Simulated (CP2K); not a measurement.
# C2H3F3 (1,1,1-trifluoroethane): PM3

What is the vertical electron affinity of C2H3F3 (1,1,1-trifluoroethane) at PM3? 

Program for the calculation: CP2K 2026.2.

1 further run of the same task is left out (set aside as unsound or not needed).

**What was measured.**

From NIST CCCBDB, for the gas: dipole moment 2.32 D.

The results are compared with them further down.

## Step 1: The structure to begin with

C2H3F3 has 8 atoms, charge 0, and is taken as a singlet. As SMILES, `CC(F)(F)F`. Geometry: relaxed at PBE0-D4/def2-TZVP.

Bond lengths: C1–C2 1.497 Å, C2–F3 1.341 Å, C2–F4 1.341 Å, C2–F5 1.341 Å, C1–H6 1.089 Å, C1–H7 1.089 Å, C1–H8 1.089 Å. Some angles: C1–C2–F3 111.8°, C1–C2–F4 111.8°, C1–C2–F5 111.8°, F3–C2–F4 107.1°, F3–C2–F5 107.1°, F4–C2–F5 107.1°, C2–C1–H6 109.3°, C2–C1–H7 109.3°, C2–C1–H8 109.3°, H6–C1–H7 109.7°.

## Step 2: Energy and gradient at PM3

Input file gas.inp:

```
&GLOBAL
  PROJECT gas
  RUN_TYPE ENERGY_FORCE
  PRINT_LEVEL MEDIUM
&END
&FORCE_EVAL
  METHOD QS
  &DFT
    ! Quickstep
    &QS
      METHOD PM3
      EPS_DEFAULT 1.0E-10
      &SE
        &COULOMB
          CUTOFF [angstrom] 50
          RC_RANGE [angstrom] 0
        &END
        &EXCHANGE
          CUTOFF [angstrom] 50
          RC_RANGE [angstrom] 0
        &END
      &END
    &END
    &POISSON
      PERIODIC NONE
      POISSON_SOLVER ANALYTIC
    &END
    &SCF
      SCF_GUESS ATOMIC
      EPS_SCF 1.0E-06
      MAX_SCF 100
      ADDED_MOS 4
      &DIAGONALIZATION
        ALGORITHM STANDARD
      &END
      &MIXING
        METHOD DIRECT_P_MIXING
        ALPHA 0.4
      &END
    &END
    &PRINT
      &MOMENTS
        PERIODIC F
        REFERENCE COM
        MAX_MOMENT 1
      &END
      &MO ON
        ENERGIES T
        OCCUPATION_NUMBERS T
        NDIGITS 6
        &EACH
          QS_SCF 0
        &END
        ADD_LAST NUMERIC
      &END
      &HIRSHFELD OFF
      &END
    &END
  &END
  &SUBSYS
    ! box in angstrom
    &CELL
      ABC 19.2 18.6 19.1
      PERIODIC NONE
    &END
    &COORD
      SCALED T
      C    0.46325521   0.48686290   0.52973298
      C    0.52434896   0.50037903   0.48286387
      F    0.58347396   0.47393280   0.50996335
      F    0.51589063   0.46983602   0.41982723
      F    0.53458854   0.57083065   0.47206806
      H    0.47230729   0.51252419   0.58017277
      H    0.45686979   0.42916935   0.53704712
      H    0.41652604   0.50915323   0.50578010
    &END
  &END
  ! extra output
  &PRINT
    &FORCES ON
    &END
  &END
&END
```

The run is started by

```bash
$ OMP_NUM_THREADS=1 cp2k.psmp gas.inp > gas.out
```

The log of the run:

```text
CP2K| version string:                                       CP2K version 2026.2
[...]
 GLOBAL| Method name                                                        CP2K
[...]
 GLOBAL| Run type                                                   ENERGY_FORCE
[...]
                             - Atoms:                                          8
[...]
                             - Spherical basis functions:                     23
[...]
 Number of electrons:                                                         32
[...]
     1 P_Mix/Diag. 0.40E+00    0.0     0.82565146       -53.6734804838 -5.37E+01
[...]
    16 DIIS/Diag.  0.42E-06    0.0     0.00000098       -59.0054694462 -8.23E-11
  *** SCF run converged in    16 steps ***
  Core-core repulsion energy [eV]:                           2578.48397427054670
  Core Hamiltonian energy [eV]:                             -2730.20983582889812
  Two-electron integral energy [eV]:                        -2907.78923435445313
  Electronic energy [eV]:                                   -4184.10445300612446
  Total energy [eV]:                                        -1605.62047873557799
  Atomic reference energy [eV]:                              1598.28779910543699
  Heat of formation [kcal/mol]:                              -169.09562274427003
[...]
 SE_DIPOLE| Moment [Debye]          1.62532483       0.34778381      -1.24069799
 SE_DIPOLE| Derivative [a.u.]       0.00000000       0.00000000       0.00000000
 ENERGY| Total FORCE_EVAL ( QS ) energy [hartree]            -59.005469446154223
 FORCES| Atomic forces [hartree/bohr]
 FORCES|   Atom     x               y               z               |f|
 FORCES|      1 -2.34566875E-02 -4.99794090E-03  1.78990164E-02   2.99260821E-02
 FORCES|      2 -2.69637643E-03 -7.00453659E-04  1.98824477E-03   3.42260112E-03
 FORCES|      3  2.05390978E-02 -2.12964154E-03 -3.38286458E-03   2.09244758E-02
 FORCES|      4  9.02373758E-03 -2.77628235E-03 -1.86113644E-02   2.08690793E-02
 FORCES|      5  1.22164273E-02  1.39777523E-02 -9.82536434E-03   2.10037244E-02
 FORCES|      6 -3.50434062E-03  8.90713079E-04  6.77708832E-03   7.68132143E-03
 FORCES|      7 -4.61215108E-03 -4.92397637E-03  3.69833936E-03   7.69384136E-03
 FORCES|      8 -7.50970711E-03  6.59829457E-04  1.45690448E-03   7.67812780E-03
 FORCES| Sum     1.27675648E-15 -8.46545056E-16 -1.17267307E-15
 FORCES| Total atomic force                                       1.92922465E-15
[...]
```

It took 0.9 s on 1 thread of Intel Xeon 6975P-C (Granite Rapids), shared host; peak memory 0.19 GiB.

## Step 3: The doublet anion, same level

Input file molecule.inp:

```
&GLOBAL
    PROJECT_NAME molecule
    RUN_TYPE ENERGY_FORCE
    PRINT_LEVEL MEDIUM
&END

&FORCE_EVAL
    METHOD QUICKSTEP
    &DFT
        CHARGE -1
        MULTIPLICITY 2
        LSD T
        &QS
            METHOD PM3
            EPS_DEFAULT 1.0E-10
            &SE
                &COULOMB
                    CUTOFF [angstrom] 50
                    RC_RANGE [angstrom] 0
                &END
                &EXCHANGE
                    CUTOFF [angstrom] 50
                    RC_RANGE [angstrom] 0
                &END
            &END
        &END
        &POISSON
            PERIODIC NONE
            POISSON_SOLVER ANALYTIC
        &END
        &SCF
            SCF_GUESS ATOMIC
            EPS_SCF 1.0E-06
            MAX_SCF 150
            &DIAGONALIZATION
                ALGORITHM STANDARD
            &END
            &MIXING
                METHOD DIRECT_P_MIXING
                ALPHA 0.4
            &END
        &END
        &PRINT
            &MOMENTS
                PERIODIC F
                REFERENCE COM
                MAX_MOMENT 1
            &END
            &MO ON
                ENERGIES T
                OCCUPATION_NUMBERS T
                NDIGITS 6
                &EACH
                    QS_SCF 0
                &END
                ADD_LAST NUMERIC
            &END
            &HIRSHFELD OFF
            &END
        &END
    &END
    &SUBSYS
        &CELL
            ABC [angstrom] 19.2 18.6 19.1
            PERIODIC NONE
        &END
        &COORD
            SCALED T
            C    0.46325521   0.48686290   0.52973298
            C    0.52434896   0.50037903   0.48286387
            F    0.58347396   0.47393280   0.50996335
            F    0.51589063   0.46983602   0.41982723
            F    0.53458854   0.57083065   0.47206806
            H    0.47230729   0.51252419   0.58017277
            H    0.45686979   0.42916935   0.53704712
            H    0.41652604   0.50915323   0.50578010
        &END
    &END
    &PRINT
        &FORCES ON
        &END
    &END
&END
```

The run is started by

```bash
$ OMP_NUM_THREADS=1 cp2k.psmp -i molecule.inp -o molecule.out
```

The log of the run:

```text
CP2K| version string:                                       CP2K version 2026.2
[...]
 GLOBAL| Method name                                                        CP2K
[...]
 GLOBAL| Run type                                                   ENERGY_FORCE
[...]
                             - Atoms:                                          8
[...]
                             - Spherical basis functions:                     23
[...]
 Number of electrons:                                                         17
[...]
     1 P_Mix/Diag. 0.40E+00    0.0     0.43129847       -54.0012847582 -5.40E+01
[...]
    24 DIIS/Diag.  0.11E-06    0.0     0.00000028       -58.9623418792 -1.58E-12
  *** SCF run converged in    24 steps ***
  Core-core repulsion energy [eV]:                           2578.48397427054670
  Core Hamiltonian energy [eV]:                             -2787.25181550298930
  Two-electron integral energy [eV]:                        -2791.35815345022957
  Electronic energy [eV]:                                   -4182.93089222810431
  Total energy [eV]:                                        -1604.44691795755716
  Atomic reference energy [eV]:                              1598.28779910543699
  Heat of formation [kcal/mol]:                              -142.03266614488726
[...]
 SE_DIPOLE| Moment [Debye]          0.18110677       0.03787756      -0.13867532
 SE_DIPOLE| Derivative [a.u.]       0.00000000       0.00000000       0.00000000
 ENERGY| Total FORCE_EVAL ( QS ) energy [hartree]            -58.962341879242160
 FORCES| Atomic forces [hartree/bohr]
 FORCES|   Atom     x               y               z               |f|
 FORCES|      1 -4.49158863E-02 -9.59022155E-03  3.42781175E-02   5.73096723E-02
 FORCES|      2 -1.76757679E-02 -3.90440698E-03  1.34242085E-02   2.25363382E-02
 FORCES|      3  5.36390007E-02 -1.47674006E-02  8.51438612E-03   5.62824421E-02
 FORCES|      4  7.28424945E-03 -1.74644604E-02 -5.29441897E-02   5.62241487E-02
 FORCES|      5  2.01143230E-02  4.97032946E-02 -1.73572167E-02   5.63584639E-02
 FORCES|      6 -5.05774286E-03 -3.35878584E-05  6.49017880E-03   8.22826299E-03
 FORCES|      7 -5.76477036E-03 -3.76304585E-03  4.51606634E-03   8.23334358E-03
 FORCES|      8 -7.62340576E-03 -1.80171360E-04  3.07844913E-03   8.22348017E-03
 FORCES| Sum     2.22044605E-16 -1.24206201E-15  1.80411242E-16
 FORCES| Total atomic force                                       1.27458623E-15
[...]
```

Wall time 0.91 s (1 thread of Intel Xeon 6975P-C (Granite Rapids), shared host); peak memory 0.19 GiB.

## Step 4: Outcome

Level: PM3.

```
                                                 quantity            value
                             singlet C2H3F3: total energy     -59.00547 Eh
                            singlet C2H3F3: dipole moment           2.07 D
                              singlet C2H3F3: HOMO energy        -14.29 eV
                              singlet C2H3F3: LUMO energy          1.38 eV
                            singlet C2H3F3: HOMO–LUMO gap         15.67 eV
singlet C2H3F3: heat of formation at this unrelaxed shape  -169.1 kcal/mol
                 singlet C2H3F3: largest force on an atom       1.539 eV/Å
                              doublet anion: total energy     -58.96234 Eh
        doublet anion: HOMO energy (highest over α and β)          0.96 eV
 doublet anion: heat of formation at this unrelaxed shape  -142.0 kcal/mol
                  doublet anion: largest force on an atom       2.947 eV/Å
        vertical electron affinity (to the doublet anion)        -1.174 eV
```

What this shows: The anion lies 1.17 eV (27 kcal/mol) above the neutral: the electron isn't bound at this level. The largest force (singlet C2H3F3) is 1.54 eV/Å: the shape isn't a stationary point for this species at this level. The measured dipole moment is 2.32 D (NIST CCCBDB); the computed value is 0.25 D (11 %) too low. The HOMO (doublet anion) lies at positive energy, 0.96 eV: the electron is unbound at this level or held by a compact basis; values depend on the basis.
